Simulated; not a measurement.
# Property card for SrVO3

SrVO3:
```cif
data_O3SrV
_chemical_formula_sum 'Sr1 V1 O3'
_space_group_name_H-M_alt 'Pm-3m'
_space_group_IT_number 221
_space_group_name_Hall '-P 4 2 3'
_cell_length_a 3.80940
_cell_length_b 3.80940
_cell_length_c 3.80940
_cell_angle_alpha 90.000
_cell_angle_beta 90.000
_cell_angle_gamma 90.000
loop_
_atom_site_label
_atom_site_type_symbol
_atom_site_symmetry_multiplicity
_atom_site_Wyckoff_symbol
_atom_site_fract_x
_atom_site_fract_y
_atom_site_fract_z
_atom_site_occupancy
Sr1 Sr 1 a 0.00000 0.00000 0.00000 1
V1 V 1 b 0.50000 0.50000 0.50000 1
O1 O 3 c 0.00000 0.50000 0.50000 1
```

Space group Pm-3m (No. 221), cubic perovskite; conventional cell a = b = c = 3.8094 Å, α = β = γ = 90.00°.

Method: PBEsol in a plane-wave PAW code. Geometry: relaxed at this level of theory. Other levels are named where they apply.

**Cell and energy**

Volume per atom: 11.06 Å³
Density: 5.60 g/cm³
Formation energy from the elements (no fitted shifts): -2.83 eV/atom

**Electronic structure**

* **Electronic character**: metallic (no gap)
* **Density of states at the Fermi level**: 0.30 states/eV per atom (mean over ±0.08 eV)
* **Gap with spin–orbit coupling**: none (metallic)

**Magnetism**

- Magnetic order = non-magnetic (starting moments vanished)

**Mechanics**

Bulk modulus (Birch–Murnaghan fit): 200 GPa
Pressure derivative B′: 4.4
Elastic constants (relaxed ions, GPa): C11 = 356, C12 = 122, C44 = 121
Mechanical stability: stable (all eigenvalues of C positive)
Hill bulk and shear moduli: 200 and 119 GPa
Young's modulus: 299 GPa
Poisson's ratio: 0.25
Debye temperature from the elastic constants: 685 K

Measured values beside these (the calculation is for a static lattice, so differences also hold thermal and zero-point effects unless the basis says static lattice):

| quantity | measured | PBEsol | basis and source |
|---|---|---|---|
| a (Å) | 3.842 | 3.809 | temperature not stated; as given in Samuel D. Marks, Lin Lin, Peng Zuo et al., Physical Review Materials (2021), arXiv:2103.05797 |

The cell was relaxed with PBEsol under the symmetry of its start. The workflow began spin-polarised and lost its moments. No Hubbard U is applied. The compound may be a true metal, but semilocal functionals without U, or a wrong spin order, can also close a gap. As this level gives no gap, shear constants depend on the k-mesh and smearing (Fermi–Dirac, 0.1 eV here). The references are the lowest solids computed at this level, not always the standard phases (solids in place of the gases). Scalar-relativistic: spin–orbit coupling is off unless named, which matters more the heavier the elements.

Potentials: the later of the program's two PAW sets.
